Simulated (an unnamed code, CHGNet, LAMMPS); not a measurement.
How well does each level of theory give the elastic constant C11 of corundum (α-Al2O3)?

Reference value: 497 GPa (measured, temperature not stated, no zero-point or thermal correction; as tabulated in Liu et al. (2023), arXiv:2002.00005).

```
level (code)                                  value (GPa)  cell (Å³/atom)
--------------------------------------------  -----------  --------------
ionic model bush1994 (shell model, LAMMPS)            607            8.73
ionic model grimes1999 (shell model, LAMMPS)          725            8.51
ionic model lewis1985c (shell model, LAMMPS)          608            8.50
CHGNet-r²SCAN                                         411            8.47
LDA (unnamed code)                                          494            8.32
PBE (unnamed code)                                          [?]            8.76
PBEsol (unnamed code)                                       [?]            8.48
r²SCAN (unnamed code)                                       502            8.48
HSE06 (unnamed code)                                        501            8.46
```

### Question
What belongs in the gaps?

### Answer

- PBE (unnamed code), value (GPa): 448
- PBEsol (unnamed code), value (GPa): 479

Differences against the reference: ionic model bush1994 +22 %, ionic model grimes1999 +46 %, ionic model lewis1985c +22 %, CHGNet-r²SCAN -17.3 %, LDA -0.6 %, PBE -9.9 %, PBEsol -3.6 %, r²SCAN +1.0 %, HSE06 +0.8 %.

The reference's temperature isn't stated, so close values are not ranked against it. Off by more than 25 %, or 35 % on the side where a correction would as a rule narrow the miss (bounds picked here): ionic model grimes1999 (+46 %).

The reference isn't brought to a static lattice, while the calculations are for one, so the differences are not the levels' errors alone. A static lattice is as a rule stiffer than a warm one, by over a tenth in soft solids.  Values are at the level's own equilibrium cell; PBEsol at the measured cell; r²SCAN at the measured cell. Cutoffs differ between the levels. The unnamed code's density-functional and Hartree–Fock values are scalar-relativistic unless marked +SOC, with PAW data made under PBE.

Empirical potentials (ionic model bush1994, ionic model grimes1999, ionic model lewis1985c) are fitted to chosen data: where that held the value shown, agreement is built in, and what lay outside the fit can be far off. Machine-learned potentials (CHGNet-r²SCAN) are trained on DFT data: a solid inside that data is no test of them.

Differences are worked out from the printed values.
